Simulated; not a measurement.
# PH4+ (singlet): one geometry, many settings at distance P1–H3 = 1.264 Å

What do other methods and options give for PH4+ (singlet) at this geometry, and how long do they take?

Program: an electronic-structure code, Gaussian basis. Level of theory: the settings change from run to run. These are calculated values, not measurements.

12 further runs of the same task are left out: 10 that didn't finish, 2 set aside as unsound or not needed.

## 1. The geometry

The geometry derives from a PBE0/def2-TZVP stationary point (not a proven minimum). One bond is set to the value named and the two fragments are kept rigid.

5 atoms, charge 1, spin multiplicity 1.

Atoms are counted from 1 here; the program's logs count them from 0.

Bond lengths: P1–H2 1.401 Å, P1–H3 1.264 Å, P1–H4 1.401 Å, P1–H5 1.401 Å. Angles: H2–P1–H3 109.5°, H2–P1–H4 109.5°, H2–P1–H5 109.5°, H3–P1–H4 109.5°, H3–P1–H5 109.5°, H4–P1–H5 109.5°.

## 2. CCSDT on RHF/6-31G

File in.yaml:

```yaml
crystal:
  periodic: [false, false, false]
  atoms:
    - {symbol: P, position_ang: [-0.002278, -0.002264, 0.002272]}
    - {symbol: H, position_ang: [0.804895, 0.808019, 0.810773]}
    - {symbol: H, position_ang: [-0.734147, -0.729802, 0.732171]}
    - {symbol: H, position_ang: [-0.808602, 0.804754, -0.810332]}
    - {symbol: H, position_ang: [0.807852, -0.813387, -0.802422]}
basis:
  gaussian: {orbitals: 6-31G}
total_charge: 1
magnetization: {spin_polarized: false}
correlation: {method: ccsdt, electrons: outside_noble_gas}
scf: {lower_state_search: full}
```

Started as:

```
$ dft run in.yaml --threads 1 --pin off --events-out ev --progress --plain --max-ram 2393MiB
```

The log of the run:

```text
Functional definition: HF
  name "HF"
  cite "Fock, Z. Phys. 61, 126 (1930) doi:10.1007/BF01340294"
  parent pbe
  exchange = exact_x
  correlation = 0
449 factors; integrals over basis functions are off by at most 6.1e-8 eV
mean field evaluation 1: about -9324.5537 eV, gradient 1.0e1 eV
mean field evaluation 2: about -9324.5559 eV, gradient 1.0e1 eV
mean field evaluation 4: about -9324.9792 eV, gradient 4.5e-1 eV
mean field evaluation 8: about -9324.9804 eV, gradient 1.1e-6 eV
mean field -9324.98044080 eV, -342.6867105007 hartree, gradient 3.1e-6 eV, S^2 0.000000; 0 other end points of the search recorded, 0 dependent functions left out
5 core orbitals not correlated: weight in the atoms' cores, before any rotation towards them, 1.000 or more for the frozen orbitals, at most 0.000 for the correlated occupied ones
reference -9324.98044080 eV, -342.6867105007 hartree; 4, 4 occupied and 12, 12 virtual orbitals, 449 factors
second order -1.78375599 eV of doubles, -0.00000000 eV of singles
cycle   1  -2.21104533 eV  change   -4.3e-1 eV  update   5.0e-2
cycle   2  -2.42802836 eV  change   -2.2e-1 eV  update   1.9e-2
cycle   3  -2.43583746 eV  change   -7.8e-3 eV  update   3.0e-3
cycle   4  -2.43693772 eV  change   -1.1e-3 eV  update   8.0e-4
cycle   5  -2.43696291 eV  change   -2.5e-5 eV  update   2.3e-4
cycle   6  -2.43696320 eV  change   -3.0e-7 eV  update   4.6e-5
cycle   7  -2.43698284 eV  change   -2.0e-5 eV  update   1.1e-5
cycle   8  -2.43698191 eV  change    9.3e-7 eV  update   2.5e-6
cycle   9  -2.43698137 eV  change    5.4e-7 eV  update   4.6e-7
Total energy: -9327.41742217 eV, -342.7762679141 hartree
```

Wall time 0.36 s (1 thread of Arm Neoverse V1, shared host).

From the report: correlation -2.4370 eV; T1 0.004; largest double amplitude 0.05.

## 3. HF/6-31G

Changes to in.yaml since step 2:

```diff
@@ -12,3 +12,4 @@
 magnetization: {spin_polarized: false}
-correlation: {method: ccsdt, electrons: outside_noble_gas}
-scf: {lower_state_search: full}
+hamiltonian: {xc: hf}
+scf: {lower_state_search: off}
+output: {orbitals: {seedname: orbitals}}
```

The command is unchanged.

The log of the run:

```text
Functional definition: HF
  name "HF"
  cite "Fock, Z. Phys. 61, 126 (1930) doi:10.1007/BF01340294"
  parent pbe
  exchange = exact_x
  correlation = 0
these checks for a lower state are left out or cut short: stability, starts, cluster_reference, orbital_swaps, neighbouring_geometries, increment
268 factors; integrals over basis functions are off by at most 2.2e-4 eV
mean field evaluation 1: about -9324.5536 eV, gradient 1.0e1 eV
mean field evaluation 2: about -9324.5558 eV, gradient 1.0e1 eV
mean field evaluation 4: about -9324.9791 eV, gradient 4.5e-1 eV
mean field evaluation 8: about -9324.9802 eV, gradient 1.1e-6 eV
mean field -9324.98024952 eV, -342.6867034711 hartree, gradient 3.1e-6 eV, S^2 0.000000; 0 other end points of the search recorded, 0 dependent functions left out
reference -9324.98024952 eV, -342.6867034711 hartree; 9, 9 occupied and 12, 12 virtual orbitals, 268 factors
Total energy: -9324.98024952 eV, -342.6867034711 hartree
Checks for a lower state left out: stability, starts, cluster_reference, orbital_swaps, neighbouring_geometries, increment
```

It took 0.12 s on 1 thread of Arm Neoverse V1, shared host.

## 4. CISD/6-31G*

Changes to in.yaml since step 3:

```diff
@@ -9,7 +9,6 @@
 basis:
-  gaussian: {orbitals: 6-31G}
+  gaussian: {orbitals: "6-31G*"}
 total_charge: 1
-magnetization: {spin_polarized: false}
-hamiltonian: {xc: hf}
-scf: {lower_state_search: off}
-output: {orbitals: {seedname: orbitals}}
+hamiltonian: {pseudopotentials: {relativity: scalar}}
+correlation: {active_space: {ras: {orbitals: [9, 0, 18], electrons: 18, max_holes: 2, max_particles: 2}, fixed_orbitals: true}}
+scf: {lower_state_search: full}
```

Launched as before.

The log of the run:

```text
Functional definition: HF
  name "HF"
  cite "Fock, Z. Phys. 61, 126 (1930) doi:10.1007/BF01340294"
  parent pbe
  exchange = exact_x
  correlation = 0
293 factors; integrals over basis functions are off by at most 7.0e-4 eV
mean field evaluation 1: about -9345.9545 eV, gradient 1.2e1 eV
mean field evaluation 2: about -9345.9614 eV, gradient 1.2e1 eV
mean field evaluation 4: about -9346.6669 eV, gradient 8.4e-1 eV
mean field evaluation 8: about -9346.6719 eV, gradient 7.6e-5 eV
mean field -9346.67191765 eV, -343.4838575720 hartree, gradient 1.4e-6 eV, S^2 0.000000; 0 other end points of the search recorded, 0 dependent functions left out
reference -9346.67191765 eV, -343.4838575720 hartree; 9, 9 occupied and 18, 18 virtual orbitals, 293 factors
state -9350.16209194 eV, -343.6121191113 hartree
Total energy: -9350.16209194 eV, -343.6121191113 hartree
Relativity: scalar
```

Wall time 0.82 s (1 thread of Arm Neoverse V1, shared host).

From the report: 19,817 determinants.

## 5. CISD/def2-TZVP

File in.yaml:

```yaml
crystal:
  periodic: [false, false, false]
  atoms:
    - {symbol: P, position_ang: [-0.002278, -0.002264, 0.002272]}
    - {symbol: H, position_ang: [0.804895, 0.808019, 0.810773]}
    - {symbol: H, position_ang: [-0.734147, -0.729802, 0.732171]}
    - {symbol: H, position_ang: [-0.808602, 0.804754, -0.810332]}
    - {symbol: H, position_ang: [0.807852, -0.813387, -0.802422]}
basis:
  gaussian: {orbitals: def2-TZVP, fitting: {mean_field: def2-universal-jkfit}}
total_charge: 1
correlation: {active_space: {ras: {orbitals: [4, 0, 52], electrons: 8, max_holes: 2, max_particles: 2}, fixed_orbitals: true}}
output: {forces: true}
```

Same command.

The log of the run:

```text
Functional definition: HF
  name "HF"
  cite "Fock, Z. Phys. 61, 126 (1930) doi:10.1007/BF01340294"
  parent pbe
  exchange = exact_x
  correlation = 0
200 factors; integrals over basis functions are off by at most 6.4e-1 eV
mean field evaluation 1: about -9326.9153 eV, gradient 1.4e1 eV
mean field evaluation 2: about -9327.7985 eV, gradient 4.8e0 eV
mean field evaluation 4: about -9327.9108 eV, gradient 2.2e-1 eV
mean field evaluation 8: about -9327.9112 eV, gradient 7.6e-7 eV
mean field -9327.91119942 eV, -342.7944138932 hartree, gradient 7.6e-7 eV, S^2 0.000000; 0 other end points of the search recorded, 0 dependent functions left out
reference -9327.91119942 eV, -342.7944138932 hartree; 9, 9 occupied and 52, 52 virtual orbitals, 200 factors
state -9332.51312935 eV, -342.9635316990 hartree
the calculation of the forces begins
Total energy: -9332.51312935 eV, -342.9635316990 hartree
Atom 0 at    -0.002278    -0.002264     0.002272 Å, force     2.571358     2.556135    -2.564432 eV/Å
Atom 1 at     0.804895     0.808019     0.810773 Å, force    -0.103322    -0.103829    -0.126176 eV/Å
Atom 2 at    -0.734147    -0.729802     0.732171 Å, force    -2.490191    -2.475454     2.483490 eV/Å
Atom 3 at    -0.808602     0.804754    -0.810332 Å, force     0.125897    -0.103364     0.104121 eV/Å
Atom 4 at     0.807852    -0.813387    -0.802422 Å, force    -0.103742     0.126512     0.102999 eV/Å
Dipole moment:     0.009176     0.009122    -0.009151 e Å
```

Run time: 3.1 s. Hardware: 1 thread of Arm Neoverse V1, shared host; peak memory 0.36 GiB.

From the report: 30,341 determinants.

## 6. CCSDT(Q)/B on RHF/cc-pVDZ

Changes to in.yaml since step 5:

```diff
@@ -9,5 +9,7 @@
 basis:
-  gaussian: {orbitals: def2-TZVP, fitting: {mean_field: def2-universal-jkfit}}
+  gaussian: {orbitals: cc-pVDZ}
 total_charge: 1
-correlation: {active_space: {ras: {orbitals: [4, 0, 52], electrons: 8, max_holes: 2, max_particles: 2}, fixed_orbitals: true}}
+magnetization: {spin_polarized: false}
+correlation: {method: ccsdt_q_b, electrons: outside_noble_gas, diis_vectors: 4}
+scf: {omitted_lower_state_checks: [cluster_reference]}
 output: {forces: true}
```

The command is unchanged.

The log of the run:

```text
Functional definition: HF
  name "HF"
  cite "Fock, Z. Phys. 61, 126 (1930) doi:10.1007/BF01340294"
  parent pbe
  exchange = exact_x
  correlation = 0
these checks for a lower state are left out or cut short: cluster_reference
704 factors; integrals over basis functions are off by at most 1.6e-7 eV
mean field evaluation 1: about -9326.5910 eV, gradient 1.2e1 eV
mean field evaluation 2: about -9326.5907 eV, gradient 1.2e1 eV
mean field evaluation 4: about -9327.3761 eV, gradient 8.7e-1 eV
mean field evaluation 8: about -9327.3812 eV, gradient 1.0e-4 eV
mean field -9327.38115000 eV, -342.7749349366 hartree, gradient 1.1e-6 eV, S^2 0.000000; 0 other end points of the search recorded, 0 dependent functions left out
5 core orbitals not correlated: weight in the atoms' cores, before any rotation towards them, 1.000 or more for the frozen orbitals, at most 0.000 for the correlated occupied ones
reference -9327.38115000 eV, -342.7749349366 hartree; 4, 4 occupied and 29, 29 virtual orbitals, 704 factors
second order -3.48717918 eV of doubles, -0.00000000 eV of singles
cycle   1  -4.08814090 eV  change   -6.0e-1 eV  update   5.6e-2
cycle   2  -4.37278283 eV  change   -2.8e-1 eV  update   2.1e-2
cycle   3  -4.39049081 eV  change   -1.8e-2 eV  update   5.2e-3
cycle   4  -4.39135076 eV  change   -8.6e-4 eV  update   1.8e-3
cycle   5  -4.39072347 eV  change    6.3e-4 eV  update   3.6e-4
cycle   6  -4.39050222 eV  change    2.2e-4 eV  update   8.8e-5
cycle   7  -4.39054264 eV  change   -4.0e-5 eV  update   2.2e-5
cycle   8  -4.39055825 eV  change   -1.6e-5 eV  update   8.3e-6
cycle   9  -4.39056854 eV  change   -1.0e-5 eV  update   2.2e-6
cycle  10  -4.39056883 eV  change   -2.9e-7 eV  update   6.6e-7
perturbative correction -0.00225583 eV, -0.0000829003 hartree
the calculation of the forces begins
Total energy: -9331.77397467 eV, -342.9363682656 hartree
Atom 0 at    -0.002278    -0.002264     0.002272 Å, force     2.668176     2.652380    -2.660990 eV/Å
Atom 1 at     0.804895     0.808019     0.810773 Å, force     0.109569     0.109846     0.079647 eV/Å
Atom 2 at    -0.734147    -0.729802     0.732171 Å, force    -2.808309    -2.791689     2.800751 eV/Å
Atom 3 at    -0.808602     0.804754    -0.810332 Å, force    -0.079352     0.109465    -0.110168 eV/Å
Atom 4 at     0.807852    -0.813387    -0.802422 Å, force     0.109916    -0.080002    -0.109240 eV/Å
Dipole moment:     0.009577     0.009521    -0.009551 e Å
Checks for a lower state left out: cluster_reference
```

It took 24 s on 1 thread of Arm Neoverse V1, shared host; peak memory 0.47 GiB.

From the report: correlation -4.3928 eV; T1 0.010; largest double amplitude 0.04.

## 7. All runs side by side

Where basis and cores are those of an earlier FCI/6-31G run (-9327.4181 eV), and the state is the same kind, the miss against it is given.

| level | correlated | functions | energy (eV) | from FCI (meV) | time |
| --- | --- | --- | --- | --- | --- |
| CCSDT on RHF/6-31G | outside noble gas | 21 | -9327.4174 | 0.7 | 0.36 s |
| HF/6-31G |  | 21 | -9324.9802 | 2437.8 | 0.12 s |
| CISD/6-31G* (relativity set) | all | 27 | -9350.1621 |  | 0.82 s |
| CISD/def2-TZVP | valence | 61 | -9332.5131 |  | 3.1 s |
| CCSDT(Q)/B on RHF/cc-pVDZ | outside noble gas | 38 | -9331.7740 |  | 24 s |

## 8. Summary of results

```
quantity                            value
    runs                                5
quickest                 HF/6-31G, 0.12 s
 slowest  CCSDT(Q)/B on RHF/cc-pVDZ, 24 s
```

Total energies in different bases, with other cores or another treatment of relativity can't be set against each other. CCSDT(Q)/B on RHF/cc-pVDZ took 196 times as long as HF/6-31G; the jobs differ in more than the method. Hartree-Fock, CASSCF and CASCI lack dynamic correlation by design.
